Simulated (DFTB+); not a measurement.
DFTB+ input (SCC-DFTB): The folder sk holds the Slater-Koster set scc that CP2K ships.

```
Geometry = xyzFormat {
10

N      0.01661981    -0.02999986     1.39162225
C     -0.01543844    -0.07018388    -1.37864102
C     -0.00321387     1.11294563     0.70125942
C      0.01978865    -1.16819845     0.66438837
C      0.00495939    -1.32735553    -0.74026160
C     -0.01980593     1.14405432    -0.68702450
H     -0.02881825    -0.01569131    -2.47237714
H     -0.00590766     2.03625053     1.28067660
H      0.03638505    -2.06029569     1.29842183
H     -0.03573655     2.10216299    -1.20640101
}
Driver = GeometryOptimization {
  Optimizer = Rational {}
  MaxSteps = 500
  OutputPrefix = "geo_end"
  Convergence { GradElem = 1e-5 }
}
Hamiltonian = DFTB {
  SCC = Yes
  SCCTolerance = 1e-8
  MaxSCCIterations = 300
  Charge = -1
  SlaterKosterFiles = Type2FileNames {
    Prefix = "sk/"
    Separator = ""
    Suffix = ".spl"
    LowerCaseTypeName = Yes
  }
  MaxAngularMomentum {
    C = "p"
    H = "s"
    N = "p"
  }
  Filling = Fermi { Temperature [K] = 0 }
}
ParserOptions { ParserVersion = 14 }
```

Output:

```
|===============================================================================
|
|  DFTB+ development version
|
|  Copyright (C) 2006 - 2025  DFTB+ developers group
|
|===============================================================================
|
|  When publishing results obtained with DFTB+, please cite the following
|  reference:
|
|    Recent Developments in DFTB+, a Software Package for Efficient Atomistic
|    Quantum Mechanical Simulations, J. Phys. Chem. A 129, 5373−5390 (2025).
|    [https://doi.org/10.1021/acs.jpca.5c01146]
|
|  You should also cite additional publications crediting the parametrization
|  data you use. Please consult the documentation of the SK-files for the
|  references.
|
|===============================================================================

Reading input file 'dftb_in.hsd'
Parser version: 14

--------------------------------------------------------------------------------
Reading SK-files:
./sk/nn.spl
./sk/nc.spl
./sk/nh.spl
./sk/cc.spl
./sk/ch.spl
./sk/hh.spl
Done.

Processed input in HSD format written to 'dftb_pin.hsd'

Starting initialization...
--------------------------------------------------------------------------------
WARNING!
-> Dipole printed for a charged system : origin dependent quantity
Mode:                        Geometry optimisation relaxation
Self consistent charges:     Yes
SCC-tolerance:                 0.100000E-07
Max. scc iterations:                    300
Shell resolved Hubbard:      No
Spin polarisation:           No
Nr. of up electrons:            15.000000
Nr. of down electrons:          15.000000
Periodic boundaries:         No
Electronic solver:           Relatively robust
Mixer:                       Broyden mixer
Mixing parameter:                  0.200000
Nr. of chrg. vec. in memory:            300
Max. SCC-cycles:                        300
Max. nr. of geometry steps:             500
Electronic temperature:              0.100000E-07 H      0.272114E-06 eV
Initial charges:             Set automatically (system chrg:  -0.100E+01)
Included shells:             N:  s, p
                             C:  s, p
                             H:  s
[...]
    3       0.02260703
    4       0.11882151
    5      -0.56595708
    6      -0.15341348
    7      -0.03602226
    8      -0.02797418
    9      -0.06164913
   10      -0.00176469

Nr. of electrons (up):     30.00000000
Atom populations (up)
 Atom       Population
    1       5.30195328
    2       3.99269443
    3       3.97739297
    4       3.88117849
    5       4.56595708
    6       4.15341348
    7       1.03602226
    8       1.02797418
    9       1.06164913
   10       1.00176469

l-shell populations (up)
 Atom Sh.   l       Population
    1   1   0       1.49053306
    1   2   1       3.81142021
    2   1   0       1.21114974
    2   2   1       2.78154469
    3   1   0       1.17228428
    3   2   1       2.80510869
    4   1   0       1.18938763
    4   2   1       2.69179087
    5   1   0       1.46735966
    5   2   1       3.09859742
    6   1   0       1.21419713
    6   2   1       2.93921635
    7   1   0       1.03602226
    8   1   0       1.02797418
    9   1   0       1.06164913
   10   1   0       1.00176469

Orbital populations (up)
 Atom Sh.   l   m       Population  Label
    1   1   0   0       1.49053306  s
    1   2   1  -1       1.01749273  p_y
    1   2   1   0       1.62147599  p_z
    1   2   1   1       1.17245149  p_x
    2   1   0   0       1.21114974  s
    2   2   1  -1       0.92321269  p_y
    2   2   1   0       0.88505585  p_z
    2   2   1   1       0.97327615  p_x
    3   1   0   0       1.17228428  s
    3   2   1  -1       0.87537454  p_y
    3   2   1   0       0.88679500  p_z
    3   2   1   1       1.04293915  p_x
    4   1   0   0       1.18938763  s
    4   2   1  -1       0.84894055  p_y
    4   2   1   0       0.90691307  p_z
    4   2   1   1       0.93593725  p_x
    5   1   0   0       1.46735966  s
    5   2   1  -1       1.31912694  p_y
    5   2   1   0       0.99932534  p_z
    5   2   1   1       0.78014514  p_x
    6   1   0   0       1.21419713  s
    6   2   1  -1       0.91398826  p_y
    6   2   1   0       0.93001210  p_z
    6   2   1   1       1.09521599  p_x
    7   1   0   0       1.03602226  s
    8   1   0   0       1.02797418  s
    9   1   0   0       1.06164913  s
   10   1   0   0       1.00176469  s

Fermi level:                         0.1215175593 H            3.3067 eV
Band energy:                        -5.2225505891 H         -142.1128 eV
TS:                                  0.0000000000 H            0.0000 eV
Band free energy (E-TS):            -5.2225505891 H         -142.1128 eV
Extrapolated E(0K):                 -5.2225505891 H         -142.1128 eV
Input / Output electrons (q):     30.0000000000     30.0000000000

Energy H0:                         -13.0034188145 H         -353.8410 eV
Energy SCC:                          0.1425364757 H            3.8786 eV
Total Electronic energy:           -12.8608823388 H         -349.9624 eV
Repulsive energy:                    0.4426701779 H           12.0457 eV
Total energy:                      -12.4182121609 H         -337.9167 eV
Extrapolated to 0:                 -12.4182121609 H         -337.9167 eV
Total Mermin free energy:          -12.4182121609 H         -337.9167 eV
Force related energy:              -12.4182121609 H         -337.9167 eV

Non-constrained calculation

SCC converged

Full geometry written in geo_end.{xyz|gen}

Warning: dipole moment is not defined absolutely!
Dipole moment:   -0.00690472    1.03571040    0.31857162 au
Dipole moment:   -0.01755006    2.63251346    0.80972836 Debye

Geometry converged
```

The dipole moment of an ion depends on the origin.
